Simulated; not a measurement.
**Question.** SnO₂ (rutile, P4_2/mnm) is relaxed with the unnamed program at the LDA level (PAW). What lattice parameters of the conventional cell result?

**Answer.** a = 4.723 Å, c = 3.190 Å.

These are the values of the symmetrised cell.

**Question.** Give the free coordinates with the occupied sites.

**Answer.** In one choice of origin and axes:

| atom | site | symmetry | x | y | z |
|---|---|---|---|---|---|
| Sn | 2a | m.mm | 0.0000 | 0.0000 | 0.0000 |
| O | 4f | m.2m | 0.3061 | 0.3061 | 0.0000 |

**Question.** Is it a metal or does it have a gap at this level?

**Answer.** A gap of 1.16 eV, direct.

Measured, for comparison: a (Å) 4.737 [room temperature; as given in Zenji Hiroi, Progress in Solid State Chemistry (2015), arXiv:1503.02262] against 4.723; c (Å) 3.186 [room temperature; as given in Zenji Hiroi, Progress in Solid State Chemistry (2015), arXiv:1503.02262] against 3.190. The calculation is for a static lattice.

The cell was relaxed with LDA under the symmetry of its start; of distortions, only those at the zone centre were tested. Spin–orbit coupling is left out wherever it is not named.

Potentials: the later of the program's two PAW sets.
